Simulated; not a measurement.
In DFT-PBE with PAW potentials, RuS2 in the cubic phase (Pa-3; Ru on 4a, S on 8c) relaxes to a = 5.649 Å. Ru has 6 nearest neighbours from 2.36 Å (octahedral); S has 4 nearest neighbours from 2.22 Å (tetrahedral). Its formation energy from the elements is -55 kJ/mol of atoms, with no fitted shifts.

It is gapped at this level: 0.57 eV (indirect). The valence maximum lies on the Γ–X line, 89 % of the way from Γ and the conduction minimum at Γ.

Measured, for comparison: ΔH_f (eV/atom) -0.71 [room temperature; 298 K; as given in Amanda Wang, Ryan Kingsbury, Matthew McDermott et al., Scientific Reports (2021), doi:10.1038/s41598-021-94550-5] against -0.57. The calculation is for a static lattice.

The cell was relaxed with PBE under the symmetry of its start. No spin polarisation was allowed. The references are the lowest solids computed at this level, not always the standard phases. Scalar-relativistic: spin–orbit coupling is off unless named, which matters more the heavier the elements.

Potentials: the earlier of the program's two PAW sets.
